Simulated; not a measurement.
# AlF2 (doublet): one geometry, many settings at angle F2–Al1–F3 = 180.0°

Aim: run AlF2 (doublet) at one geometry under a spread of methods and options, and see what each costs and gives.

The runs use an electronic-structure code, Gaussian basis; the settings change from run to run.

32 further runs of the same task are left out: 16 for a known fault of the program, 2 for a mislabelled method, 13 that didn't finish, 1 set aside as unsound or not needed.

## (1) The geometry

The geometry derives from a PBE0/def2-TZVP stationary point (not a proven minimum). One angle is set to the value named; bond lengths are kept.

3 atoms, charge 0, spin multiplicity 2.

Atoms are counted from 1 here; the program's logs count them from 0.

Bond lengths: Al1–F2 1.647 Å, Al1–F3 1.647 Å. Angles: F2–Al1–F3 180.0°.

Coordinates:

```xyz
3

Al    0.00000    0.00000    0.00000
F     0.00000    0.00000   -1.64652
F     0.00000    0.00000    1.64652
```

## (2) CASSCF(1,2)/cc-pVDZ

in.yaml reads:

```yaml
crystal:
  periodic: [false, false, false]
  atoms:
    - {symbol: Al, position_ang: [0.000000, 0.000000, 0.000000]}
    - {symbol: F, position_ang: [0.000000, 0.000000, -1.646521]}
    - {symbol: F, position_ang: [0.000000, 0.000000, 1.646521]}
basis:
  gaussian: {orbitals: cc-pVDZ}
magnetization: {spin_polarized: false, initial_magnetization: 1}
correlation: {active_space: {window: {electrons: 1, orbitals: 2}}}
scf: {lower_state_search: off}
output: {forces: true}
```

Launch:

```bash
> dft run in.yaml --threads 1 --pin off --events-out ev --progress --plain --max-ram 2393MiB
```

Standard output:

```text
Functional definition: HF
  name "HF"
  cite "Fock, Z. Phys. 61, 126 (1930) doi:10.1007/BF01340294"
  parent pbe
  exchange = exact_x
  correlation = 0
these checks for a lower state are left out or cut short: stability, starts, cluster_reference, orbital_swaps, neighbouring_geometries, increment
440 factors; integrals over basis functions are off by at most 7.6e-4 eV
mean field evaluation 1: about -11994.0591 eV, gradient 3.8e1 eV
mean field evaluation 2: about -11994.1056 eV, gradient 3.8e1 eV
mean field evaluation 4: about -11996.6808 eV, gradient 9.8e-1 eV
mean field evaluation 8: about -11996.7024 eV, gradient 2.7e-1 eV
mean field -11996.70313722 eV, -440.8707086354 hartree, gradient 7.5e-6 eV, S^2 0.750000; 0 other end points of the search recorded, 0 dependent functions left out
reference -11996.70313722 eV, -440.8707086354 hartree; 16, 15 occupied and 30, 31 virtual orbitals, 440 factors
state -11996.70313722 eV, -440.8707086354 hartree
the calculation of the forces begins
Total energy: -11996.70313722 eV, -440.8707086354 hartree
Atom 0 at     0.000000     0.000000     0.000000 Å, force     0.000000     0.000000    -0.000000 eV/Å
Atom 1 at     0.000000     0.000000    -1.646521 Å, force    -0.000000    -0.000000    -1.262560 eV/Å
Atom 2 at     0.000000     0.000000     1.646521 Å, force    -0.000000    -0.000000     1.262560 eV/Å
Dipole moment:    -0.000000    -0.000000     0.000000 e Å
Checks for a lower state left out: stability, starts, cluster_reference, orbital_swaps, neighbouring_geometries, increment
```

Run time: 0.6 s. Hardware: 1 thread of Arm Neoverse N1, shared host.

From the report: 2 determinants; active occupations 1.00, 0.00. With so small a space the active step adds no correlation: the energy is the mean field's.

## (3) MRCISD+Q(relaxed)(3,2)/STO-3G

in.yaml reads:

```yaml
crystal:
  periodic: [false, false, false]
  atoms:
    - {symbol: Al, position_ang: [0.000000, 0.000000, 0.000000]}
    - {symbol: F, position_ang: [0.000000, 0.000000, -1.646521]}
    - {symbol: F, position_ang: [0.000000, 0.000000, 1.646521]}
basis:
  gaussian: {orbitals: STO-3G}
magnetization: {spin_polarized: false, initial_magnetization: 1}
correlation: {method: fic_mrcisd_q_relaxed, electrons: outside_noble_gas, active_space: {window: {electrons: 3, orbitals: 2}}}
```

Same command.

Standard output (excerpt; [...] marks lines left out):

```text
Functional definition: HF
  name "HF"
  cite "Fock, Z. Phys. 61, 126 (1930) doi:10.1007/BF01340294"
  parent pbe
[...]
235 factors; integrals over basis functions are off by at most 2.2e-5 eV
[...]
mean field -11837.28050314 eV, -435.0120348936 hartree, gradient 8.1e-7 eV, S^2 0.750000; 0 other end points of the search recorded, 0 dependent functions left out
reference -11837.28050314 eV, -435.0120348936 hartree; 16, 15 occupied and 3, 4 virtual orbitals, 235 factors
state -11837.28050314 eV, -435.0120348936 hartree
contracted CI cycle   1: correlation 0.00000000 eV, 0.0000000000 hartree, residual 9.25e0 eV
contracted CI cycle   2: correlation -1.67995457 eV, -0.0617371916 hartree, residual 2.85e0 eV
contracted CI cycle   3: correlation -2.01086606 eV, -0.0738979647 hartree, residual 9.78e-1 eV
contracted CI cycle   4: correlation -2.03319550 eV, -0.0747185566 hartree, residual 2.74e-1 eV
contracted CI cycle   5: correlation -2.03503546 eV, -0.0747861739 hartree, residual 7.33e-2 eV
contracted CI cycle   6: correlation -2.03513930 eV, -0.0747899899 hartree, residual 2.03e-2 eV
contracted CI cycle   7: correlation -2.03514914 eV, -0.0747903515 hartree, residual 6.02e-3 eV
contracted CI cycle   8: correlation -2.03515006 eV, -0.0747903851 hartree, residual 1.79e-3 eV
state -11837.28050314 eV, -435.0120348936 hartree; corrected -11839.46564211 eV, -435.0923372695 hartree
WARN: 1 active orbitals are nearly empty or full. The corrections depend on them more than the energy does, and are more stable in an active space without them
Total energy: -11839.46564211 eV, -435.0923372695 hartree
```

Wall time 0.57 s (1 thread of Arm Neoverse N1, shared host).

From the report: 1 determinant; active occupations 2.00, 1.00. The report marks this result as in doubt.

## (4) MP2 on UHF/def2-mTZVP

in.yaml reads:

```yaml
crystal:
  periodic: [false, false, false]
  atoms:
    - {symbol: Al, position_ang: [0.000000, 0.000000, 0.000000]}
    - {symbol: F, position_ang: [0.000000, 0.000000, -1.646521]}
    - {symbol: F, position_ang: [0.000000, 0.000000, 1.646521]}
basis:
  gaussian: {orbitals: def2-mTZVP}
magnetization: {spin_polarized: true, initial_magnetization: 1}
correlation: {method: mp2, electrons: valence}
output: {forces: true}
```

Launched as before.

Standard output (excerpt; [...] marks lines left out):

```text
Functional definition: HF
  name "HF"
  cite "Fock, Z. Phys. 61, 126 (1930) doi:10.1007/BF01340294"
  parent pbe
[...]
484 factors; integrals over basis functions are off by at most 9.3e-4 eV
[...]
mean field -11999.31714777 eV, -440.9667717513 hartree, gradient 2.8e-6 eV, S^2 0.754385; 0 other end points of the search recorded, 0 dependent functions left out
7 core orbitals not correlated: weight in the atoms' cores, before any rotation towards them, 1.000 or more for the frozen orbitals, at most 0.000 for the correlated occupied ones
reference -11999.31714777 eV, -440.9667717513 hartree; 9, 8 occupied and 44, 45 virtual orbitals, 484 factors
second order -12.12830747 eV of doubles, -0.00000000 eV of singles
[...]
Total energy: -12011.44545524 eV, -441.4124788298 hartree
Atom 0 at     0.000000     0.000000     0.000000 Å, force     0.000000    -0.000000    -0.000000 eV/Å
Atom 1 at     0.000000     0.000000    -1.646521 Å, force    -0.000000     0.000000    -0.481393 eV/Å
Atom 2 at     0.000000     0.000000     1.646521 Å, force    -0.000000     0.000000     0.481393 eV/Å
Dipole moment:     0.000000    -0.000000    -0.000000 e Å
```

Run time: 1.8 s. Hardware: 1 thread of Arm Neoverse N1, shared host.

From the report: ⟨S²⟩ of the determinant 0.754 (pure doublet: 0.75).

## (5) NEVPT2(15,8)/cc-pVDZ

in.yaml reads:

```yaml
crystal:
  periodic: [false, false, false]
  atoms:
    - {symbol: Al, position_ang: [0.000000, 0.000000, 0.000000]}
    - {symbol: F, position_ang: [0.000000, 0.000000, -1.646521]}
    - {symbol: F, position_ang: [0.000000, 0.000000, 1.646521]}
basis:
  gaussian: {orbitals: cc-pVDZ}
magnetization: {spin_polarized: false, initial_magnetization: 1}
correlation: {method: sc_nevpt2, electrons: outside_noble_gas, active_space: {window: {electrons: 15, orbitals: 8}, states: [{multiplicity: 2, weights: [1, 1]}], root: 1}}
```

The command is unchanged.

Standard output (excerpt; [...] marks lines left out):

```text
Functional definition: HF
  name "HF"
  cite "Fock, Z. Phys. 61, 126 (1930) doi:10.1007/BF01340294"
  parent pbe
[...]
785 factors; integrals over basis functions are off by at most 6.8e-8 eV
[...]
mean field -11996.70342696 eV, -440.8707192831 hartree, gradient 6.9e-6 eV, S^2 0.750000; 0 other end points of the search recorded, 0 dependent functions left out
reference -11996.70342696 eV, -440.8707192831 hartree; 16, 15 occupied and 30, 31 virtual orbitals, 785 factors
state -11995.90651348 eV, -440.8414332531 hartree
state -11989.10630961 eV, -440.5915303702 hartree
state -11995.90651348 eV, -440.8414332531 hartree; corrected -12006.97475253 eV, -441.2481835356 hartree
state -11989.10630961 eV, -440.5915303702 hartree; corrected -11999.44099039 eV, -440.9713228836 hartree
WARN: 6 active orbitals are nearly empty or full. The corrections depend on them more than the energy does, and are more stable in an active space without them
Total energy: -11999.44099039 eV, -440.9713228836 hartree
```

It took 3.1 s on 1 thread of Arm Neoverse N1, shared host.

From the report: 4 determinants; active occupations (of the averaged states) 2.00, 2.00, 2.00, 2.00, 2.00, 2.00, 1.50, 1.50. The report marks this result as in doubt.

## (6) CISD/cc-pVDZ

in.yaml reads:

```yaml
crystal:
  periodic: [false, false, false]
  atoms:
    - {symbol: Al, position_ang: [0.000000, 0.000000, 0.000000]}
    - {symbol: F, position_ang: [0.000000, 0.000000, -1.646521]}
    - {symbol: F, position_ang: [0.000000, 0.000000, 1.646521]}
basis:
  gaussian: {orbitals: cc-pVDZ}
magnetization: {spin_polarized: false, initial_magnetization: 1}
correlation: {active_space: {ras: {orbitals: [8, 1, 30], electrons: 17, max_holes: 2, max_particles: 2}, fixed_orbitals: true}}
scf: {lower_state_search: off}
output: {forces: true}
```

The command is unchanged.

Standard output (excerpt; [...] marks lines left out):

```text
Functional definition: HF
  name "HF"
  cite "Fock, Z. Phys. 61, 126 (1930) doi:10.1007/BF01340294"
  parent pbe
[...]
440 factors; integrals over basis functions are off by at most 7.6e-4 eV
[...]
mean field -11996.70313722 eV, -440.8707086354 hartree, gradient 7.5e-6 eV, S^2 0.750000; 0 other end points of the search recorded, 0 dependent functions left out
reference -11996.70313722 eV, -440.8707086354 hartree; 16, 15 occupied and 30, 31 virtual orbitals, 440 factors
state -12007.54247771 eV, -441.2690470513 hartree
[...]
Total energy: -12007.54247771 eV, -441.2690470513 hartree
Atom 0 at     0.000000     0.000000     0.000000 Å, force    -0.000000     0.000000     0.000000 eV/Å
Atom 1 at     0.000000     0.000000    -1.646521 Å, force     0.000000    -0.000000    -1.603378 eV/Å
Atom 2 at     0.000000     0.000000     1.646521 Å, force     0.000000    -0.000000     1.603378 eV/Å
Dipole moment:    -0.000000    -0.000000    -0.000000 e Å
Checks for a lower state left out: starts, cluster_reference, orbital_swaps, neighbouring_geometries, increment
```

It took 16 s on 1 thread of Arm Neoverse N1, shared host.

From the report: 19,632 determinants.

## (7) CISD/def2-SVP

in.yaml reads:

```yaml
crystal:
  periodic: [false, false, false]
  atoms:
    - {symbol: Al, position_ang: [0.000000, 0.000000, 0.000000]}
    - {symbol: F, position_ang: [0.000000, 0.000000, -1.646521]}
    - {symbol: F, position_ang: [0.000000, 0.000000, 1.646521]}
basis:
  gaussian: {orbitals: def2-SVP}
magnetization: {spin_polarized: false, initial_magnetization: 1}
correlation: {active_space: {ras: {orbitals: [15, 1, 30], electrons: 31, max_holes: 2, max_particles: 2}, fixed_orbitals: true}}
scf: {lower_state_search: off}
```

The command is unchanged.

Standard output:

```text
Functional definition: HF
  name "HF"
  cite "Fock, Z. Phys. 61, 126 (1930) doi:10.1007/BF01340294"
  parent pbe
  exchange = exact_x
  correlation = 0
these checks for a lower state are left out or cut short: stability, starts, cluster_reference, orbital_swaps, neighbouring_geometries, increment
414 factors; integrals over basis functions are off by at most 6.5e-4 eV
mean field evaluation 1: about -11987.5411 eV, gradient 3.8e1 eV
mean field evaluation 2: about -11987.5634 eV, gradient 3.8e1 eV
mean field evaluation 4: about -11990.1059 eV, gradient 9.7e-1 eV
mean field evaluation 8: about -11990.1196 eV, gradient 2.3e-1 eV
mean field -11990.12002840 eV, -440.6287838484 hartree, gradient 9.2e-6 eV, S^2 0.750000; 0 other end points of the search recorded, 0 dependent functions left out
reference -11990.12002840 eV, -440.6287838484 hartree; 16, 15 occupied and 30, 31 virtual orbitals, 414 factors
state -12001.21499121 eV, -441.0365162114 hartree
Total energy: -12001.21499121 eV, -441.0365162114 hartree
Checks for a lower state left out: stability, starts, cluster_reference, orbital_swaps, neighbouring_geometries, increment
```

It took 86 s on 1 thread of Arm Neoverse N1, shared host; peak memory 0.25 GiB.

From the report: 69,583 determinants.

## (8) The runs in one table

Where basis and cores are those of an earlier UCCSDT(Q)/cc-pVDZ run (-12008.7290 eV), and the state is the same kind, the miss against it is given. † marks a result that the program doubts.

```
                                                level         correlated  functions  energy (eV)  from UCCSDT(Q) (meV)    time
                                  CASSCF(1,2)/cc-pVDZ                            46  -11996.7031               12025.8   0.6 s
                      MRCISD+Q(relaxed)(3,2)/STO-3G †  outside noble gas         19  -11839.4656                        0.57 s
                                MP2 on UHF/def2-mTZVP            valence         60  -12011.4455                         1.8 s
NEVPT2(15,8)/cc-pVDZ (excited root 1 of an average) †  outside noble gas         46  -11999.4410                         3.1 s
                                         CISD/cc-pVDZ  outside noble gas         46  -12007.5425                1186.5    16 s
                                        CISD/def2-SVP                all         46  -12001.2150                          86 s
```

## (9) Results

```
quantity                                    value
    runs                                        6
quickest  MRCISD+Q(relaxed)(3,2)/STO-3G †, 0.57 s
 slowest                      CISD/def2-SVP, 86 s
```

In words: Total energies in different bases, with other cores or another treatment of relativity can't be set against each other. CISD/def2-SVP took 150 times as long as MRCISD+Q(relaxed)(3,2)/STO-3G †; the jobs differ in more than the method. Hartree-Fock, CASSCF and CASCI lack dynamic correlation by design.
